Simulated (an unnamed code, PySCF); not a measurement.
# Bulk modulus of grey tin (α-Sn): levels of theory against measurement

Reference value: 42.8 GPa (measured, 0 K value with the zero-point phonon effect removed; as tabulated in Mejia-Rodriguez and Trickey (2018), arXiv:1807.09216).

```json
[
 {"level (code)": "LDA (unnamed code)", "value (GPa)": "44.3", "cell (Å³/atom)": "33.89"},
 {"level (code)": "PBE (unnamed code)", "value (GPa)": "35.1", "cell (Å³/atom)": "36.85"},
 {"level (code)": "PBEsol+SOC (unnamed code)", "value (GPa)": "…", "cell (Å³/atom)": "34.96"},
 {"level (code)": "RPBE (unnamed code)", "value (GPa)": "…", "cell (Å³/atom)": "38.14"},
 {"level (code)": "PBEsol-D3(BJ) (unnamed code)", "value (GPa)": "45.4", "cell (Å³/atom)": "33.83"},
 {"level (code)": "rVV10 (unnamed code)", "value (GPa)": "35.2", "cell (Å³/atom)": "37.36"},
 {"level (code)": "r²SCAN+SOC (unnamed code)", "value (GPa)": "42.4", "cell (Å³/atom)": "35.36"},
 {"level (code)": "PBE0-D3(BJ) (unnamed code)", "value (GPa)": "…", "cell (Å³/atom)": "33.73"},
 {"level (code)": "r²SCAN50 (unnamed code)", "value (GPa)": "55.2", "cell (Å³/atom)": "33.58"},
 {"level (code)": "Hartree–Fock (unnamed code)", "value (GPa)": "…", "cell (Å³/atom)": "36.02"},
 {"level (code)": "MP2 (PySCF)", "value (GPa)": "47.4 ± 1", "cell (Å³/atom)": "33.45"},
 {"level (code)": "CCSD (PySCF)", "value (GPa)": "47.1 ± 2", "cell (Å³/atom)": "33.50"}
]
```

### Question
Complete the blanks.

### Answer

- PBEsol+SOC (unnamed code), value (GPa): 41.5
- RPBE (unnamed code), value (GPa): 31.3
- PBE0-D3(BJ) (unnamed code), value (GPa): 49.3
- Hartree–Fock (unnamed code), value (GPa): 51.4

Errors against the reference: LDA +3.5 %, PBE -18.0 %, PBEsol+SOC -3.0 %, RPBE -27 %, PBEsol-D3(BJ) +6.1 %, rVV10 -17.8 %, r²SCAN+SOC -0.9 %, PBE0-D3(BJ) +15.2 %, r²SCAN50 +29 %, Hartree–Fock +20 %, MP2 +10.7 %, CCSD +10.0 %.

Once the reference is moved by up to 5.0 % (a margin picked here for doubts on the reference and the settings) and values within 1.7 % count as equal, the nearest can be r²SCAN+SOC (-0.9 %), PBEsol+SOC (-3.0 %), LDA (+3.5 %) or PBEsol-D3(BJ) (+6.1 %). By the same margin the farthest can be r²SCAN50 (+29 %) or RPBE (-27 %).

A ± on a computed value is a rough bar: the spread of its extrapolation, a floor set from checks against published values, or a statistical error. RPBE: the cell is over a tenth larger than the published one: the level's own overestimate, since the diamond structure was kept. Each level is taken at its own relaxed cell. Cutoffs and k meshes differ between the levels. The unnamed code's density-functional and Hartree–Fock values are scalar-relativistic unless marked +SOC, with PAW data made under PBE.

Differences are worked out from the printed values.
